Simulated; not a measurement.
TiS2 (CdI2 type, P-3m1), LDA (plane waves, PAW), all energies at zero smearing, with the estimated change up to a 700 eV cutoff added, with one set of potentials and settings (totals compare only within such a set). Cell of 3 atoms (1 Ti, 2 S): -4193.498 eV.

| element | reference phase | E (eV/atom) |
|---|---|---|
| Ti | P6/mmm, 3 atoms in the cell | -2450.3259 |
| S | Fddd, 32 atoms in the cell | -869.4931 |

Formation energy per atom, worked out: (-4193.498 − 1×(-2450.3259) − 2×(-869.4931))/3 = -1.395 eV/atom (-135 kJ per mol of atoms), at 0 K, without zero-point energy or fitted corrections.

Measured, for comparison: ΔH_f (eV/atom) -1.41 [room temperature; 298 K; as given in Yubo Zhang, Daniil A. Kitchaev, Julia Yang et al., npj Computational Materials (2018), doi:10.1038/s41524-018-0065-z] against -1.40. The calculation is for a static lattice.

The cell was relaxed with LDA under the symmetry of its start; phonons on a q-mesh show no instability. The run is not spin-polarised. A crystal of weakly bound layers computed without a dispersion correction: the cell and the soft elastic constants depend strongly on that. The references are the lowest solids computed at this level, not always the standard phases.

Potentials: the later of the program's two PAW sets.
